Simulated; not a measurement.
# SiH4 (singlet): one geometry, many settings at distance H1–H2 along a hydrogen transfer = 0.840 Å

What do other methods and options give for SiH4 (singlet) at this geometry, and how long do they take?

Computed with an electronic-structure code, Gaussian basis. Level: the settings change from run to run.

10 further runs of the same task are left out: 1 for a mislabelled method, 9 that didn't finish.

**1. What is computed**

The geometry derives from fragments relaxed apart (PBE0/def2-TZVP) and kept rigid, so it is no stationary point. A hydrogen atom is moved between rigid fragments.

5 atoms, charge 0, spin multiplicity 1.

Atoms are counted from 1 here; the program's logs count them from 0.

Bond lengths: H1–H2 0.840 Å, H2–Si3 1.676 Å, Si3–H4 1.526 Å, Si3–H5 1.526 Å. Angles: H1–H2–Si3 180.0°, H2–Si3–H4 113.7°, H2–Si3–H5 113.7°, H4–Si3–H5 91.2°.

**2. MRCISD+Q(2,6)/6-31G**

in.yaml reads:

```yaml
crystal:
  periodic: [false, false, false]
  atoms:
    - {symbol: H, position_ang: [-2.422866, 0.054876, 0.000000]}
    - {symbol: H, position_ang: [-1.582866, 0.054876, 0.000000]}
    - {symbol: Si, position_ang: [0.093134, 0.054876, 0.000000]}
    - {symbol: H, position_ang: [0.705314, -0.819409, 1.090012]}
    - {symbol: H, position_ang: [0.705314, -0.819409, -1.090012]}
basis:
  gaussian: {orbitals: 6-31G}
hamiltonian: {pseudopotentials: {relativity: scalar}}
correlation: {method: fic_mrcisd_q, electrons: outside_noble_gas, active_space: {window: {electrons: 2, orbitals: 6}}}
accuracy: high
```

Started as:

```bash
> dft run in.yaml --threads 1 --pin off --events-out ev --progress --plain --max-ram 2393MiB
```

The program printed (excerpt; [...] marks lines left out):

```text
Functional definition: HF
  name "HF"
  cite "Fock, Z. Phys. 61, 126 (1930) doi:10.1007/BF01340294"
  parent pbe
[...]
466 factors; integrals over basis functions are off by at most 4.1e-9 eV
[...]
mean field -7934.70482439 eV, -291.5950239601 hartree, gradient 1.2e-8 eV, S^2 0.000000; 0 other end points of the search recorded, 0 dependent functions left out; unrestricted orbitals would lower it
reference -7934.70482439 eV, -291.5950239601 hartree; 9, 9 occupied and 12, 12 virtual orbitals, 466 factors
state -7935.39049182 eV, -291.6202217734 hartree
contracted CI cycle   1: correlation 0.00000000 eV, 0.0000000000 hartree, residual 8.48e0 eV
contracted CI cycle   2: correlation -1.74163349 eV, -0.0640038504 hartree, residual 1.83e0 eV
contracted CI cycle   3: correlation -1.85379259 eV, -0.0681256211 hartree, residual 6.61e-1 eV
contracted CI cycle   4: correlation -1.86913037 eV, -0.0686892743 hartree, residual 2.94e-1 eV
contracted CI cycle   5: correlation -1.87230683 eV, -0.0688060068 hartree, residual 1.38e-1 eV
contracted CI cycle   6: correlation -1.87292838 eV, -0.0688288484 hartree, residual 6.33e-2 eV
contracted CI cycle   7: correlation -1.87306579 eV, -0.0688338981 hartree, residual 2.67e-2 eV
contracted CI cycle   8: correlation -1.87308619 eV, -0.0688346480 hartree, residual 8.75e-3 eV
contracted CI cycle   9: correlation -1.87308817 eV, -0.0688347208 hartree, residual 2.75e-3 eV
contracted CI cycle  10: correlation -1.87308838 eV, -0.0688347285 hartree, residual 9.01e-4 eV
contracted CI cycle  11: correlation -1.87308841 eV, -0.0688347295 hartree, residual 3.96e-4 eV
contracted CI cycle  12: correlation -1.87308842 eV, -0.0688347297 hartree, residual 1.64e-4 eV
contracted CI cycle  13: correlation -1.87308842 eV, -0.0688347298 hartree, residual 6.38e-5 eV
contracted CI cycle  14: correlation -1.87308842 eV, -0.0688347298 hartree, residual 2.43e-5 eV
contracted CI cycle  15: correlation -1.87308842 eV, -0.0688347298 hartree, residual 8.01e-6 eV
contracted CI cycle  16: correlation -1.87308842 eV, -0.0688347298 hartree, residual 2.32e-6 eV
state -7935.39049182 eV, -291.6202217734 hartree; corrected -7937.39304841 eV, -291.6938143707 hartree
WARN: 2 active orbitals are nearly empty or full. The corrections depend on them more than the energy does, and are more stable in an active space without them
Total energy: -7937.39304841 eV, -291.6938143707 hartree
Relativity: scalar
```

Run time: 2.7 s. Hardware: 1 thread of Arm Neoverse V1, shared host.

From the report: 36 determinants; active occupations 1.96, 0.03, 0.01, 0.00, 0.00, 0.00. The report marks this result as in doubt.

**3. BCCD(T) on RHF/6-31G**

Edit in.yaml of step 2 so:

```diff
@@ -10,4 +10,4 @@
   gaussian: {orbitals: 6-31G}
-hamiltonian: {pseudopotentials: {relativity: scalar}}
-correlation: {method: fic_mrcisd_q, electrons: outside_noble_gas, active_space: {window: {electrons: 2, orbitals: 6}}}
-accuracy: high
+magnetization: {spin_polarized: false}
+correlation: {method: bccd_t, electrons: all, diis_vectors: 12}
+scf: {lower_state_search: light}
```

Same command.

The program printed (excerpt; [...] marks lines left out):

```text
Functional definition: HF
  name "HF"
  cite "Fock, Z. Phys. 61, 126 (1930) doi:10.1007/BF01340294"
  parent pbe
[...]
268 factors; integrals over basis functions are off by at most 7.8e-4 eV
[...]
mean field -7919.86656625 eV, -291.0497280312 hartree, gradient 1.1e-6 eV, S^2 0.000000; 0 other end points of the search recorded, 0 dependent functions left out; unrestricted orbitals would lower it
reference -7919.86656625 eV, -291.0497280312 hartree; 9, 9 occupied and 12, 12 virtual orbitals, 268 factors
second order -1.95379512 eV of doubles, -0.00000000 eV of singles
cycle   1  -2.43594312 eV  change   -4.8e-1 eV  update   6.8e-2
[...]
cycle  11  -2.73296461 eV  change    1.9e-6 eV  update   4.8e-6
perturbative correction -0.03975480 eV, -0.0014609619 hartree
Total energy: -7922.63928566 eV, -291.1516235902 hartree
```

Run time: 0.36 s. Hardware: 1 thread of Arm Neoverse V1, shared host.

From the report: correlation -2.7727 eV; largest double amplitude 0.15.

**4. MP2 on UHF/6-31G**

Edit in.yaml of step 3 so:

```diff
@@ -10,4 +10,4 @@
   gaussian: {orbitals: 6-31G}
-magnetization: {spin_polarized: false}
-correlation: {method: bccd_t, electrons: all, diis_vectors: 12}
-scf: {lower_state_search: light}
+magnetization: {spin_polarized: true, initial_magnetization: 0}
+correlation: {method: mp2, electrons: all}
+output: {forces: true}
```

Launched as before.

The program printed (excerpt; [...] marks lines left out):

```text
Functional definition: HF
  name "HF"
  cite "Fock, Z. Phys. 61, 126 (1930) doi:10.1007/BF01340294"
  parent pbe
[...]
268 factors; integrals over basis functions are off by at most 7.8e-4 eV
[...]
mean field -7920.00078214 eV, -291.0546603742 hartree, gradient 2.0e-6 eV, S^2 0.477032; 1 other end points of the search recorded, 0 dependent functions left out
reference -7920.00078214 eV, -291.0546603742 hartree; 9, 9 occupied and 12, 12 virtual orbitals, 268 factors
second order -1.73274769 eV of doubles, -0.00000000 eV of singles
[...]
Total energy: -7921.73352983 eV, -291.1183376775 hartree
Atom 0 at    -2.422866     0.054876     0.000000 Å, force     1.128921    -0.549994     0.000000 eV/Å
Atom 1 at    -1.582866     0.054876     0.000000 Å, force    -3.450314     0.252929    -0.000000 eV/Å
Atom 2 at     0.093134     0.054876     0.000000 Å, force     2.991114     0.908563     0.000000 eV/Å
Atom 3 at     0.705314    -0.819409     1.090012 Å, force    -0.334861    -0.305749     0.495854 eV/Å
Atom 4 at     0.705314    -0.819409    -1.090012 Å, force    -0.334861    -0.305749    -0.495854 eV/Å
Dipole moment:    -0.174419    -0.103054    -0.000000 e Å
```

Run time: 0.24 s. Hardware: 1 thread of Arm Neoverse V1, shared host.

From the report: ⟨S²⟩ of the determinant 0.477 (pure singlet: 0.00).

**5. MRCISD+Q(4,8)/6-31G**

Edit in.yaml of step 4 so:

```diff
@@ -10,4 +10,2 @@
   gaussian: {orbitals: 6-31G}
-magnetization: {spin_polarized: true, initial_magnetization: 0}
-correlation: {method: mp2, electrons: all}
-output: {forces: true}
+correlation: {method: fic_mrcisd_q, electrons: all, active_space: {window: {electrons: 4, orbitals: 8}}}
```

The command is unchanged.

The program printed (excerpt; [...] marks lines left out):

```text
Functional definition: HF
  name "HF"
  cite "Fock, Z. Phys. 61, 126 (1930) doi:10.1007/BF01340294"
  parent pbe
[...]
268 factors; integrals over basis functions are off by at most 7.8e-4 eV
[...]
mean field -7919.86656625 eV, -291.0497280312 hartree, gradient 1.1e-6 eV, S^2 0.000000; 0 other end points of the search recorded, 0 dependent functions left out; unrestricted orbitals would lower it
reference -7919.86656625 eV, -291.0497280312 hartree; 9, 9 occupied and 12, 12 virtual orbitals, 268 factors
state -7920.99100105 eV, -291.0910502479 hartree
contracted CI cycle   1: correlation 0.00000000 eV, 0.0000000000 hartree, residual 9.76e0 eV
contracted CI cycle   2: correlation -1.50441344 eV, -0.0552861741 hartree, residual 2.24e0 eV
contracted CI cycle   3: correlation -1.59377574 eV, -0.0585701783 hartree, residual 7.07e-1 eV
contracted CI cycle   4: correlation -1.60289994 eV, -0.0589054863 hartree, residual 2.16e-1 eV
contracted CI cycle   5: correlation -1.60381585 eV, -0.0589391453 hartree, residual 6.94e-2 eV
contracted CI cycle   6: correlation -1.60390845 eV, -0.0589425483 hartree, residual 2.32e-2 eV
contracted CI cycle   7: correlation -1.60391847 eV, -0.0589429164 hartree, residual 8.03e-3 eV
contracted CI cycle   8: correlation -1.60391972 eV, -0.0589429624 hartree, residual 3.38e-3 eV
contracted CI cycle   9: correlation -1.60391993 eV, -0.0589429702 hartree, residual 1.34e-3 eV
state -7920.99100105 eV, -291.0910502479 hartree; corrected -7922.65877620 eV, -291.1523398545 hartree
Total energy: -7922.65877620 eV, -291.1523398545 hartree
```

It took 3.7 s on 1 thread of Arm Neoverse V1, shared host; peak memory 0.26 GiB.

From the report: 784 determinants; active occupations 1.97, 1.91, 0.08, 0.03, 0.01, 0.00, 0.00, 0.00.

**6. CCSD(T) on RHF/6-31G**

Edit in.yaml of step 5 so:

```diff
@@ -9,3 +9,4 @@
 basis:
-  gaussian: {orbitals: 6-31G}
-correlation: {method: fic_mrcisd_q, electrons: all, active_space: {window: {electrons: 4, orbitals: 8}}}
+  gaussian: {orbitals: 6-31G, point_charges: [{charge: 0.50, position_ang: [5.493, -0.118, 0.363]}]}
+magnetization: {spin_polarized: false}
+correlation: {method: ccsd_t, electrons: all}
```

The command is unchanged.

The program printed (excerpt; [...] marks lines left out):

```text
Functional definition: HF
  name "HF"
  cite "Fock, Z. Phys. 61, 126 (1930) doi:10.1007/BF01340294"
  parent pbe
[...]
268 factors; integrals over basis functions are off by at most 7.8e-4 eV
[...]
mean field -7919.87574885 eV, -291.0500654857 hartree, gradient 1.1e-6 eV, S^2 0.000000; 0 other end points of the search recorded, 0 dependent functions left out; unrestricted orbitals would lower it
[...]
reference -7919.87574885 eV, -291.0500654857 hartree; 9, 9 occupied and 12, 12 virtual orbitals, 268 factors
second order -1.95124171 eV of doubles, -0.00000000 eV of singles
cycle   1  -2.42540264 eV  change   -4.7e-1 eV  update   6.8e-2
[...]
cycle  11  -2.72985991 eV  change    5.9e-7 eV  update   5.5e-6
perturbative correction -0.03803312 eV, -0.0013976913 hartree
Total energy: -7922.64364188 eV, -291.1517836784 hartree
```

Wall time 0.24 s (1 thread of Arm Neoverse V1, shared host).

From the report: correlation -2.7679 eV; T1 0.010; largest double amplitude 0.15.

**7. NEVPT2(6,7)/6-31G***

Edit in.yaml of step 6 so:

```diff
@@ -9,4 +9,4 @@
 basis:
-  gaussian: {orbitals: 6-31G, point_charges: [{charge: 0.50, position_ang: [5.493, -0.118, 0.363]}]}
-magnetization: {spin_polarized: false}
-correlation: {method: ccsd_t, electrons: all}
+  gaussian: {orbitals: "6-31G*"}
+correlation: {method: sc_nevpt2, electrons: outside_noble_gas, active_space: {window: {electrons: 6, orbitals: 7}}}
+scf: {lower_state_search: light}
```

Same command.

The program printed:

```text
Functional definition: HF
  name "HF"
  cite "Fock, Z. Phys. 61, 126 (1930) doi:10.1007/BF01340294"
  parent pbe
  exchange = exact_x
  correlation = 0
293 factors; integrals over basis functions are off by at most 7.3e-4 eV
mean field evaluation 1: about -7920.1886 eV, gradient 9.3e0 eV
mean field evaluation 2: about -7920.1908 eV, gradient 9.3e0 eV
mean field evaluation 4: about -7920.6837 eV, gradient 5.0e-1 eV
mean field evaluation 8: about -7920.6857 eV, gradient 6.8e-6 eV
mean field -7920.68572606 eV, -291.0798315991 hartree, gradient 1.2e-6 eV, S^2 0.000000; 0 other end points of the search recorded, 0 dependent functions left out; unrestricted orbitals would lower it
reference -7920.68572606 eV, -291.0798315991 hartree; 9, 9 occupied and 18, 18 virtual orbitals, 293 factors
state -7922.43359566 eV, -291.1440646223 hartree
state -7922.43359566 eV, -291.1440646223 hartree; corrected -7923.64977240 eV, -291.1887582932 hartree
Total energy: -7923.64977240 eV, -291.1887582932 hartree
```

It took 3.4 s on 1 thread of Arm Neoverse V1, shared host.

From the report: 1,225 determinants; active occupations 1.98, 1.97, 1.89, 0.10, 0.03, 0.02, 0.01.

**8. CASSCF(2,10)/6-31G**

Edit in.yaml of step 7 so:

```diff
@@ -9,4 +9,4 @@
 basis:
-  gaussian: {orbitals: "6-31G*"}
-correlation: {method: sc_nevpt2, electrons: outside_noble_gas, active_space: {window: {electrons: 6, orbitals: 7}}}
-scf: {lower_state_search: light}
+  gaussian: {orbitals: 6-31G}
+correlation: {active_space: {window: {electrons: 2, orbitals: 10}}}
+output: {forces: true}
```

Launched as before.

The program printed (excerpt; [...] marks lines left out):

```text
Functional definition: HF
  name "HF"
  cite "Fock, Z. Phys. 61, 126 (1930) doi:10.1007/BF01340294"
  parent pbe
[...]
268 factors; integrals over basis functions are off by at most 7.8e-4 eV
[...]
mean field -7919.86656625 eV, -291.0497280312 hartree, gradient 1.1e-6 eV, S^2 0.000000; 0 other end points of the search recorded, 0 dependent functions left out
reference -7919.86656625 eV, -291.0497280312 hartree; 9, 9 occupied and 12, 12 virtual orbitals, 268 factors
state -7920.55253179 eV, -291.0749368001 hartree
[...]
Total energy: -7920.55253179 eV, -291.0749368001 hartree
Atom 0 at    -2.422866     0.054876     0.000000 Å, force     1.237714    -0.564681     0.000000 eV/Å
Atom 1 at    -1.582866     0.054876     0.000000 Å, force    -3.821562     0.087953     0.000000 eV/Å
Atom 2 at     0.093134     0.054876     0.000000 Å, force     3.596754     1.110138    -0.000000 eV/Å
Atom 3 at     0.705314    -0.819409     1.090012 Å, force    -0.506453    -0.316705     0.349400 eV/Å
Atom 4 at     0.705314    -0.819409    -1.090012 Å, force    -0.506453    -0.316705    -0.349400 eV/Å
Dipole moment:    -0.236551    -0.148479     0.000000 e Å
```

Run time: 4.2 s. Hardware: 1 thread of Arm Neoverse V1, shared host.

From the report: 100 determinants; active occupations 1.96, 0.03, 0.01, 0.00, 0.00, 0.00, 0.00, 0.00, 0.00, 0.00.

**9. The runs in one table**

Where basis and cores are those of an earlier FCI/6-31G run (-7922.5569 eV), and the state is the same kind, the miss against it is given. † marks a result that the program doubts.

```
                                       level         correlated  functions  energy (eV)  from FCI (meV)    time
      MRCISD+Q(2,6)/6-31G (relativity set) †  outside noble gas         21   -7937.3930                   2.7 s
                        BCCD(T) on RHF/6-31G                all         21   -7922.6393                  0.36 s
                            MP2 on UHF/6-31G                all         21   -7921.7335                  0.24 s
                         MRCISD+Q(4,8)/6-31G                all         21   -7922.6588                   3.7 s
CCSD(T) on RHF/6-31G (beside a point charge)                all         21   -7922.6436                  0.24 s
                          NEVPT2(6,7)/6-31G*  outside noble gas         27   -7923.6498                   3.4 s
                          CASSCF(2,10)/6-31G                            21   -7920.5525          2004.4   4.2 s
```

**10. Results**

| quantity | value |
| --- | --- |
| runs | 7 |
| quickest | MP2 on UHF/6-31G, 0.24 s |
| slowest | CASSCF(2,10)/6-31G, 4.2 s |

What this shows: Total energies in different bases, with other cores or another treatment of relativity can't be set against each other. CASSCF(2,10)/6-31G took 17 times as long as MP2 on UHF/6-31G; the jobs differ in more than the method. Hartree-Fock, CASSCF and CASCI lack dynamic correlation by design.
